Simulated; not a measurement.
# Al₂H (quartet): wave-function methods side by side at distance Al1–H3 = 3.477 Å, 6-31G

Aim: climb from Hartree-Fock through coupled cluster and multireference methods for Al₂H (quartet) at one geometry and basis, and see what each rung misses.

The runs use an electronic-structure code, Gaussian basis; 6-31G, core rule «outside noble gas», up to 10 orbitals frozen.

To be run: UHF; CCSD(T) on ROHF; CCSD(T) on UHF; BCCD(T) on ROHF; CISD; CCSDT(Q) on ROHF; CCSDT(Q) on UHF; CISDTQ; CCSDTQ on ROHF; CCSDTQ on UHF; CASSCF and MRCISD+Q, 5 electrons in 5 orbitals; CASSCF and NEVPT2, 5 electrons in 5 orbitals; CASSCF and MRCISD+Q, 7 electrons in 9 orbitals; CASSCF and MRCISD+Q(relaxed), 7 electrons in 9 orbitals; CASSCF and NEVPT2, 7 electrons in 9 orbitals; Full CI.

19 further runs of the same task are left out: 17 that didn't finish, 2 set aside as unsound or not needed.

### Step 1. The system

The geometry derives from a PBE0/def2-TZVP stationary point (not a proven minimum). One bond is set to the value named and the two fragments are kept rigid.

3 atoms, charge 0, spin multiplicity 4.

Atoms are counted from 1 here; the program's logs count them from 0.

Bond lengths: Al1–Al2 2.360 Å.

In the tables R marks a restricted open-shell determinant and U an unrestricted one; 'pair' is the active space of 5 electrons in 5 orbitals; 'valence' is the active space of 7 electrons in 9 orbitals; energies count from the table's Hartree-Fock row.

### Step 2. UHF

Input file in.yaml:

```yaml
crystal:
  periodic: [false, false, false]
  atoms:
    - {symbol: Al, position_ang: [0.000000, 0.000000, -0.372195]}
    - {symbol: Al, position_ang: [0.000000, 0.000000, -2.732611]}
    - {symbol: H, position_ang: [0.000000, 0.000000, 3.104805]}
basis:
  gaussian: {orbitals: 6-31G}
magnetization: {spin_polarized: true, initial_magnetization: 3}
hamiltonian: {xc: hf}
output: {orbitals: {seedname: orbitals}}
```

On the command line:

```sh
$ dft run in.yaml --threads 1 --pin off --events-out ev --progress --plain --max-ram 2393MiB
```

Log:

```text
Functional definition: HF
  name "HF"
  cite "Fock, Z. Phys. 61, 126 (1930) doi:10.1007/BF01340294"
  parent pbe
  exchange = exact_x
  correlation = 0
308 factors; integrals over basis functions are off by at most 2.0e-4 eV
mean field evaluation 1: about -13175.3984 eV, gradient 4.4e0 eV
mean field evaluation 2: about -13175.4104 eV, gradient 4.5e0 eV
mean field evaluation 4: about -13175.8813 eV, gradient 5.2e-1 eV
mean field evaluation 8: about -13175.8933 eV, gradient 2.5e-1 eV
mean field evaluation 16: about -13176.0829 eV, gradient 1.7e-3 eV
mean field evaluation 32: about -13176.0324 eV, gradient 1.3e0 eV
mean field evaluation 64: about -13171.4336 eV, gradient 6.9e0 eV
mean field evaluation 96: about -13175.9760 eV, gradient 3.8e-1 eV
mean field evaluation 128: about -13175.8130 eV, gradient 4.3e-1 eV
mean field evaluation 160: about -13175.8492 eV, gradient 3.0e-3 eV
mean field evaluation 192: about -13175.8932 eV, gradient 2.5e-1 eV
mean field -13176.08285915 eV, -484.2121140039 hartree, gradient 7.5e-6 eV, S^2 4.264244; 9 other end points of the search recorded, 0 dependent functions left out
reference -13176.08285915 eV, -484.2121140039 hartree; 15, 12 occupied and 13, 16 virtual orbitals, 308 factors
Total energy: -13176.08285915 eV, -484.2121140039 hartree
```

It took 3.7 s on 1 thread of Intel Xeon at 2.50GHz, shared host.

From the report: ⟨S²⟩ of the determinant 4.264 (pure quartet: 3.75). The determinant is far from a pure spin state, so its energy mixes those of several spin states (harmless only where they are near-degenerate, as at dissociation).

### Step 3. CCSD(T) on ROHF

in.yaml: that of step 2 with these lines changed.

```diff
@@ -8,4 +8,3 @@
   gaussian: {orbitals: 6-31G}
-magnetization: {spin_polarized: true, initial_magnetization: 3}
-hamiltonian: {xc: hf}
-output: {orbitals: {seedname: orbitals}}
+magnetization: {spin_polarized: false, initial_magnetization: 3}
+correlation: {method: ccsd_t, electrons: outside_noble_gas}
```

Launched as before.

Log (excerpt; [...] marks lines left out):

```text
Functional definition: HF
  name "HF"
  cite "Fock, Z. Phys. 61, 126 (1930) doi:10.1007/BF01340294"
  parent pbe
[...]
308 factors; integrals over basis functions are off by at most 2.0e-4 eV
[...]
mean field -13175.82978060 eV, -484.2028135390 hartree, gradient 2.9e-6 eV, S^2 3.750000; 16 other end points of the search recorded, 0 dependent functions left out
[...]
determinant -13175.82978060 eV, -484.2028135390 hartree, with singles and doubles -13178.16382005 eV, -484.2885879067 hartree
determinant -13175.75680761 eV, -484.2001318310 hartree, with singles and doubles -13177.76829590 eV, -484.2740526620 hartree
determinant -13173.90495394 eV, -484.1320774640 hartree, with singles and doubles -13175.88557125 eV, -484.2048638075 hartree
determinant -13173.76512737 eV, -484.1269389322 hartree, with singles and doubles -13175.69738539 eV, -484.1979481048 hartree
[...]
determinant -13172.56731049 eV, -484.0829199737 hartree, with singles and doubles -13175.23542630 eV, -484.1809714213 hartree
determinant -13175.82978060 eV, -484.2028135390 hartree, with singles and doubles -13178.16475662 eV, -484.2886223248 hartree
determinant -13175.75680761 eV, -484.2001318310 hartree, with singles and doubles -13177.76867288 eV, -484.2740665160 hartree
unrestricted determinant -13176.08285915 eV, -484.2121140039 hartree, S^2 4.2642
10 core orbitals not correlated: weight in the atoms' cores, before any rotation towards them, 1.000 or more for the frozen orbitals, at most 0.000 for the correlated occupied ones
reference -13175.82978060 eV, -484.2028135390 hartree; 5, 2 occupied and 13, 16 virtual orbitals, 308 factors
second order -1.67334858 eV of doubles, -0.02952813 eV of singles
cycle   1  -2.33497691 eV  change   -9.0e-7 eV  update   1.6e-6
perturbative correction -0.09811731 eV, -0.0036057445 hartree
Total energy: -13178.26287482 eV, -484.2922281023 hartree
```

Wall time 16 s (1 thread of Intel Xeon at 2.50GHz, shared host).

From the report: correlation -2.4331 eV; T1 0.030; largest double amplitude 0.17.

### Step 4. CCSD(T) on UHF

in.yaml: that of step 3 with these lines changed.

```diff
@@ -8,3 +8,3 @@
   gaussian: {orbitals: 6-31G}
-magnetization: {spin_polarized: false, initial_magnetization: 3}
+magnetization: {spin_polarized: true, initial_magnetization: 3}
 correlation: {method: ccsd_t, electrons: outside_noble_gas}
```

Launched as before.

Log (excerpt; [...] marks lines left out):

```text
Functional definition: HF
  name "HF"
  cite "Fock, Z. Phys. 61, 126 (1930) doi:10.1007/BF01340294"
  parent pbe
[...]
308 factors; integrals over basis functions are off by at most 2.0e-4 eV
[...]
mean field -13176.08285915 eV, -484.2121140039 hartree, gradient 1.1e-6 eV, S^2 4.264245; 37 other end points of the search recorded, 0 dependent functions left out
determinant -13176.08285915 eV, -484.2121140039 hartree, with singles and doubles -13178.11137411 eV, -484.2866605540 hartree
determinant -13176.02231526 eV, -484.2098890572 hartree, with singles and doubles -13178.09550896 eV, -484.2860775204 hartree
determinant -13175.85243662 eV, -484.2036461323 hartree, with singles and doubles -13177.76183382 eV, -484.2738151850 hartree
determinant -13175.84923564 eV, -484.2035284985 hartree, with singles and doubles -13177.77379554 eV, -484.2742547703 hartree
[...]
determinant -13175.85243662 eV, -484.2036461323 hartree, with singles and doubles -13177.77023359 eV, -484.2741238708 hartree
determinant -13175.84923564 eV, -484.2035284985 hartree, with singles and doubles -13177.77362049 eV, -484.2742483372 hartree
determinant -13175.87862000 eV, -484.2046083539 hartree, with singles and doubles -13178.16374703 eV, -484.2885852232 hartree
determinant -13173.64702067 eV, -484.1225985911 hartree, with singles and doubles -13177.10873200 eV, -484.2498141358 hartree
10 core orbitals not correlated: weight in the atoms' cores, before any rotation towards them, 1.000 or more for the frozen orbitals, at most 0.000 for the correlated occupied ones
reference -13176.08285915 eV, -484.2121140039 hartree; 5, 2 occupied and 13, 16 virtual orbitals, 308 factors
second order -1.19954540 eV of doubles, -0.00000000 eV of singles
cycle   1  -2.04885311 eV  change   -7.2e-7 eV  update   3.5e-6
perturbative correction -0.10670419 eV, -0.0039213065 hartree
Total energy: -13178.23841644 eV, -484.2913292733 hartree
```

It took 31 s on 1 thread of Intel Xeon at 2.50GHz, shared host.

From the report: ⟨S²⟩ of the determinant 4.264 (pure quartet: 3.75); correlation -2.1556 eV; T1 0.103; largest double amplitude 0.18. The determinant is far from a pure spin state, so its energy mixes those of several spin states (harmless only where they are near-degenerate, as at dissociation).

### Step 5. BCCD(T) on ROHF

in.yaml: that of step 4 with these lines changed.

```diff
@@ -8,3 +8,3 @@
   gaussian: {orbitals: 6-31G}
-magnetization: {spin_polarized: true, initial_magnetization: 3}
-correlation: {method: ccsd_t, electrons: outside_noble_gas}
+magnetization: {spin_polarized: false, initial_magnetization: 3}
+correlation: {method: bccd_t, electrons: outside_noble_gas}
```

Same command.

Log (excerpt; [...] marks lines left out):

```text
Functional definition: HF
  name "HF"
  cite "Fock, Z. Phys. 61, 126 (1930) doi:10.1007/BF01340294"
  parent pbe
[...]
308 factors; integrals over basis functions are off by at most 2.0e-4 eV
[...]
mean field -13175.82978060 eV, -484.2028135390 hartree, gradient 2.9e-6 eV, S^2 3.750000; 16 other end points of the search recorded, 0 dependent functions left out
[...]
determinant -13175.82978060 eV, -484.2028135390 hartree, with singles and doubles -13178.16382005 eV, -484.2885879067 hartree
determinant -13175.75680761 eV, -484.2001318310 hartree, with singles and doubles -13177.76829590 eV, -484.2740526620 hartree
determinant -13173.90495394 eV, -484.1320774640 hartree, with singles and doubles -13175.88557125 eV, -484.2048638075 hartree
determinant -13173.76512737 eV, -484.1269389322 hartree, with singles and doubles -13175.69738539 eV, -484.1979481048 hartree
[...]
determinant -13172.56731049 eV, -484.0829199737 hartree, with singles and doubles -13175.23542630 eV, -484.1809714213 hartree
determinant -13175.82978060 eV, -484.2028135390 hartree, with singles and doubles -13178.16475662 eV, -484.2886223248 hartree
determinant -13175.75680761 eV, -484.2001318310 hartree, with singles and doubles -13177.76867288 eV, -484.2740665160 hartree
unrestricted determinant -13176.08285915 eV, -484.2121140039 hartree, S^2 4.2642
10 core orbitals not correlated: weight in the atoms' cores, before any rotation towards them, 1.000 or more for the frozen orbitals, at most 0.000 for the correlated occupied ones
reference -13175.82978060 eV, -484.2028135390 hartree; 5, 2 occupied and 13, 16 virtual orbitals, 308 factors
second order -1.67334858 eV of doubles, -0.02952813 eV of singles
cycle   1  -2.32116957 eV  change    1.4e-2 eV  update   8.9e-3
[...]
cycle  14  -2.31971126 eV  change   -1.3e-6 eV  update   8.3e-6
perturbative correction -0.10732196 eV, -0.0039440094 hartree
Total energy: -13178.25681383 eV, -484.2920053648 hartree
```

Wall time 17 s (1 thread of Intel Xeon at 2.50GHz, shared host).

From the report: correlation -2.4270 eV; largest double amplitude 0.17.

### Step 6. CISD

in.yaml: that of step 5 with these lines changed.

```diff
@@ -9,2 +9,2 @@
 magnetization: {spin_polarized: false, initial_magnetization: 3}
-correlation: {method: bccd_t, electrons: outside_noble_gas}
+correlation: {active_space: {ras: {orbitals: [2, 3, 13], electrons: 7, max_holes: 2, max_particles: 2}, fixed_orbitals: true}}
```

The command is unchanged.

Log:

```text
Functional definition: HF
  name "HF"
  cite "Fock, Z. Phys. 61, 126 (1930) doi:10.1007/BF01340294"
  parent pbe
  exchange = exact_x
  correlation = 0
308 factors; integrals over basis functions are off by at most 2.0e-4 eV
mean field evaluation 1: about -13175.2147 eV, gradient 5.2e0 eV
mean field evaluation 2: about -13175.2212 eV, gradient 5.2e0 eV
mean field evaluation 4: about -13175.7612 eV, gradient 1.9e0 eV
mean field evaluation 8: about -13175.8298 eV, gradient 7.2e-4 eV
mean field evaluation 16: about -13175.7546 eV, gradient 1.4e-1 eV
mean field evaluation 32: about -13175.8279 eV, gradient 1.4e-1 eV
mean field evaluation 64: about -13175.7595 eV, gradient 7.5e-1 eV
mean field evaluation 96: about -13175.8298 eV, gradient 1.4e-5 eV
mean field -13175.82978060 eV, -484.2028135390 hartree, gradient 2.9e-6 eV, S^2 3.750000; 10 other end points of the search recorded, 0 dependent functions left out
reference -13175.82978060 eV, -484.2028135390 hartree; 15, 12 occupied and 13, 16 virtual orbitals, 308 factors
state -13178.07347250 eV, -484.2852676953 hartree
Total energy: -13178.07347250 eV, -484.2852676953 hartree
```

Wall time 4 s (1 thread of Intel Xeon at 2.50GHz, shared host).

From the report: 2,664 determinants.

### Step 7. CCSDT(Q) on ROHF

in.yaml: that of step 6 with these lines changed.

```diff
@@ -9,2 +9,2 @@
 magnetization: {spin_polarized: false, initial_magnetization: 3}
-correlation: {active_space: {ras: {orbitals: [2, 3, 13], electrons: 7, max_holes: 2, max_particles: 2}, fixed_orbitals: true}}
+correlation: {method: ccsdt_q, electrons: outside_noble_gas}
```

Launched as before.

Log (excerpt; [...] marks lines left out):

```text
Functional definition: HF
  name "HF"
  cite "Fock, Z. Phys. 61, 126 (1930) doi:10.1007/BF01340294"
  parent pbe
[...]
536 factors; integrals over basis functions are off by at most 8.1e-8 eV
[...]
mean field -13175.82988599 eV, -484.2028174120 hartree, gradient 2.6e-6 eV, S^2 3.750000; 16 other end points of the search recorded, 0 dependent functions left out
[...]
determinant -13175.82988599 eV, -484.2028174120 hartree, with singles and doubles -13178.16391073 eV, -484.2885912389 hartree
determinant -13175.75690279 eV, -484.2001353286 hartree, with singles and doubles -13177.76839835 eV, -484.2740564270 hartree
determinant -13173.90505343 eV, -484.1320811199 hartree, with singles and doubles -13175.88426243 eV, -484.2048157091 hartree
determinant -13173.76522546 eV, -484.1269425368 hartree, with singles and doubles -13175.69749935 eV, -484.1979522927 hartree
[...]
determinant -13172.56740578 eV, -484.0829234754 hartree, with singles and doubles -13175.23552773 eV, -484.1809751485 hartree
determinant -13175.82988599 eV, -484.2028174120 hartree, with singles and doubles -13178.16484615 eV, -484.2886256152 hartree
determinant -13175.75690279 eV, -484.2001353286 hartree, with singles and doubles -13177.76877423 eV, -484.2740702406 hartree
unrestricted determinant -13176.08294645 eV, -484.2121172124 hartree, S^2 4.2642
10 core orbitals not correlated: weight in the atoms' cores, before any rotation towards them, 1.000 or more for the frozen orbitals, at most 0.000 for the correlated occupied ones
reference -13175.82988599 eV, -484.2028174120 hartree; 5, 2 occupied and 13, 16 virtual orbitals, 536 factors
second order -1.67335228 eV of doubles, -0.02952530 eV of singles
cycle   1  -2.09457282 eV  change   -3.9e-1 eV  update   9.6e-2
[...]
cycle  27  -2.46009887 eV  change   -1.1e-7 eV  update   8.7e-7
perturbative correction -0.01148122 eV, -0.0004219270 hartree
Total energy: -13178.30146608 eV, -484.2936463048 hartree
```

Run time: 26 s. Hardware: 1 thread of Intel Xeon at 2.50GHz, shared host.

From the report: correlation -2.4716 eV; T1 0.031; largest double amplitude 0.19.

### Step 8. CCSDT(Q) on UHF

in.yaml: that of step 7 with these lines changed.

```diff
@@ -8,3 +8,3 @@
   gaussian: {orbitals: 6-31G}
-magnetization: {spin_polarized: false, initial_magnetization: 3}
+magnetization: {spin_polarized: true, initial_magnetization: 3}
 correlation: {method: ccsdt_q, electrons: outside_noble_gas}
```

Launched as before.

Log (excerpt; [...] marks lines left out):

```text
Functional definition: HF
  name "HF"
  cite "Fock, Z. Phys. 61, 126 (1930) doi:10.1007/BF01340294"
  parent pbe
[...]
536 factors; integrals over basis functions are off by at most 8.1e-8 eV
[...]
mean field -13176.08294645 eV, -484.2121172124 hartree, gradient 1.2e-6 eV, S^2 4.264243; 37 other end points of the search recorded, 0 dependent functions left out
determinant -13176.08294645 eV, -484.2121172124 hartree, with singles and doubles -13178.11145763 eV, -484.2866636233 hartree
determinant -13176.02244363 eV, -484.2098937745 hartree, with singles and doubles -13178.09559930 eV, -484.2860808402 hartree
determinant -13175.85254381 eV, -484.2036500714 hartree, with singles and doubles -13177.76192695 eV, -484.2738186075 hartree
determinant -13175.84933899 eV, -484.2035322963 hartree, with singles and doubles -13177.77389691 eV, -484.2742584954 hartree
[...]
determinant -13175.84933899 eV, -484.2035322963 hartree, with singles and doubles -13177.77372169 eV, -484.2742520561 hartree
determinant -13175.87872228 eV, -484.2046121123 hartree, with singles and doubles -13178.16383870 eV, -484.2885885920 hartree
determinant -13173.64707605 eV, -484.1226006260 hartree, with singles and doubles -13177.10875746 eV, -484.2498150717 hartree
10 core orbitals not correlated: weight in the atoms' cores, before any rotation towards them, 1.000 or more for the frozen orbitals, at most 0.000 for the correlated occupied ones
reference -13176.08294645 eV, -484.2121172124 hartree; 5, 2 occupied and 13, 16 virtual orbitals, 536 factors
second order -1.19954521 eV of doubles, -0.00000000 eV of singles
cycle   1  -1.54122034 eV  change   -3.4e-1 eV  update   9.6e-2
[...]
cycle  33  -2.20579667 eV  change   -5.2e-8 eV  update   5.9e-7
perturbative correction -0.01328981 eV, -0.0004883914 hartree
Total energy: -13178.30203293 eV, -484.2936671362 hartree
```

Wall time 40 s (1 thread of Intel Xeon at 2.50GHz, shared host).

From the report: ⟨S²⟩ of the determinant 4.264 (pure quartet: 3.75); correlation -2.2191 eV; T1 0.119; largest double amplitude 0.22. The determinant is far from a pure spin state, so its energy mixes those of several spin states (harmless only where they are near-degenerate, as at dissociation).

### Step 9. CISDTQ

in.yaml: that of step 8 with these lines changed.

```diff
@@ -8,3 +8,3 @@
   gaussian: {orbitals: 6-31G}
-magnetization: {spin_polarized: true, initial_magnetization: 3}
-correlation: {method: ccsdt_q, electrons: outside_noble_gas}
+magnetization: {spin_polarized: false, initial_magnetization: 3}
+correlation: {active_space: {ras: {orbitals: [2, 3, 13], electrons: 7, max_holes: 4, max_particles: 4}, fixed_orbitals: true}}
```

The command is unchanged.

Log:

```text
Functional definition: HF
  name "HF"
  cite "Fock, Z. Phys. 61, 126 (1930) doi:10.1007/BF01340294"
  parent pbe
  exchange = exact_x
  correlation = 0
308 factors; integrals over basis functions are off by at most 2.0e-4 eV
mean field evaluation 1: about -13175.2147 eV, gradient 5.2e0 eV
mean field evaluation 2: about -13175.2212 eV, gradient 5.2e0 eV
mean field evaluation 4: about -13175.7612 eV, gradient 1.9e0 eV
mean field evaluation 8: about -13175.8298 eV, gradient 7.2e-4 eV
mean field evaluation 16: about -13175.7546 eV, gradient 1.4e-1 eV
mean field evaluation 32: about -13175.8279 eV, gradient 1.4e-1 eV
mean field evaluation 64: about -13175.7595 eV, gradient 7.5e-1 eV
mean field evaluation 96: about -13175.8298 eV, gradient 1.4e-5 eV
mean field -13175.82978060 eV, -484.2028135390 hartree, gradient 2.9e-6 eV, S^2 3.750000; 10 other end points of the search recorded, 0 dependent functions left out
reference -13175.82978060 eV, -484.2028135390 hartree; 15, 12 occupied and 13, 16 virtual orbitals, 308 factors
state -13178.30307625 eV, -484.2937054776 hartree
Total energy: -13178.30307625 eV, -484.2937054776 hartree
```

It took 23 s on 1 thread of Intel Xeon at 2.50GHz, shared host.

From the report: 95,829 determinants.

### Step 10. CCSDTQ on ROHF

in.yaml: that of step 9 with these lines changed.

```diff
@@ -9,2 +9,2 @@
 magnetization: {spin_polarized: false, initial_magnetization: 3}
-correlation: {active_space: {ras: {orbitals: [2, 3, 13], electrons: 7, max_holes: 4, max_particles: 4}, fixed_orbitals: true}}
+correlation: {method: ccsdtq, electrons: outside_noble_gas}
```

Same command.

Log (excerpt; [...] marks lines left out):

```text
Functional definition: HF
  name "HF"
  cite "Fock, Z. Phys. 61, 126 (1930) doi:10.1007/BF01340294"
  parent pbe
[...]
536 factors; integrals over basis functions are off by at most 8.1e-8 eV
[...]
mean field -13175.82988599 eV, -484.2028174120 hartree, gradient 2.6e-6 eV, S^2 3.750000; 16 other end points of the search recorded, 0 dependent functions left out
[...]
determinant -13175.82988599 eV, -484.2028174120 hartree, with singles and doubles -13178.16391073 eV, -484.2885912389 hartree
determinant -13175.75690279 eV, -484.2001353286 hartree, with singles and doubles -13177.76839835 eV, -484.2740564270 hartree
determinant -13173.90505343 eV, -484.1320811199 hartree, with singles and doubles -13175.88426243 eV, -484.2048157091 hartree
determinant -13173.76522546 eV, -484.1269425368 hartree, with singles and doubles -13175.69749935 eV, -484.1979522927 hartree
[...]
determinant -13172.56740578 eV, -484.0829234754 hartree, with singles and doubles -13175.23552773 eV, -484.1809751485 hartree
determinant -13175.82988599 eV, -484.2028174120 hartree, with singles and doubles -13178.16484615 eV, -484.2886256152 hartree
determinant -13175.75690279 eV, -484.2001353286 hartree, with singles and doubles -13177.76877423 eV, -484.2740702406 hartree
unrestricted determinant -13176.08294645 eV, -484.2121172124 hartree, S^2 4.2642
10 core orbitals not correlated: weight in the atoms' cores, before any rotation towards them, 1.000 or more for the frozen orbitals, at most 0.000 for the correlated occupied ones
reference -13175.82988599 eV, -484.2028174120 hartree; 5, 2 occupied and 13, 16 virtual orbitals, 536 factors
second order -1.67335228 eV of doubles, -0.02952530 eV of singles
cycle   1  -2.09457282 eV  change   -3.9e-1 eV  update   9.7e-2
[...]
cycle  29  -2.47638778 eV  change    5.3e-8 eV  update   6.9e-7
Total energy: -13178.30627377 eV, -484.2938229843 hartree
```

Run time: 73 s. Hardware: 1 thread of Intel Xeon at 2.50GHz, shared host.

From the report: correlation -2.4764 eV; T1 0.031; largest double amplitude 0.19.

(Part 1 of 2 ends here.)
